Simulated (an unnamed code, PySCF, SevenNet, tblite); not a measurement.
**Lattice parameter a of rock-salt MgSe: levels of theory against measurement**

Reference value: 5.46 Å (measured, room temperature, no zero-point or thermal correction; as tabulated in Lucero et al. (2012), arXiv:1111.4515).

```tsv
level (code)	value (Å)	difference (%)
IPEA1-xTB (tblite)	5.461	+0.02
SevenNet-l3i5	5.508	+0.88
LDA (unnamed code)	5.391	-1.26
PBE (unnamed code)	5.508	+0.88
RPBE (unnamed code)	5.563	+1.89
PBE-D4 (unnamed code)	5.442	-0.33
rVV10 (unnamed code)	5.532	+1.32
r²SCAN-D4 (unnamed code)	5.451	-0.16
r²SCAN+rVV10 (unnamed code)	5.454	-0.11
PBE0 (unnamed code)	5.466	+0.11
Hartree–Fock (unnamed code)	5.572	+2.05
MP2 (PySCF)	5.426 ± 0.02	-0.62
```

Leaving aside IPEA1-xTB (doubt noted below): The reference is not for a static lattice or low temperature, so close values are not ranked against it. Off by more than 1.25 %, or 1.75 % on the side where a correction would as a rule narrow the miss (bounds picked here): Hartree–Fock (+2.05 %), RPBE (+1.89 %), rVV10 (+1.32 %).

The measured value isn't corrected to a static lattice, so vibrations enter the comparison. A static lattice is as a rule a little smaller than the measured one.  A ± on a computed value is a rough bar: the spread of its extrapolation, a floor set from checks against published values, or a statistical error. IPEA1-xTB: this parameter set was refitted to ionisation energies, not structures. IPEA1-xTB: the run uses a supercell at the zone centre in place of a k mesh. Cutoffs and k meshes differ between the levels. The unnamed code's density-functional and Hartree–Fock values are scalar-relativistic unless marked +SOC, with PAW data made under PBE.

Machine-learned potentials (SevenNet-l3i5) are trained on DFT data: a solid inside that data is no test of them.

Differences are worked out from the printed values.

The unnamed code is a program for electronic structure.
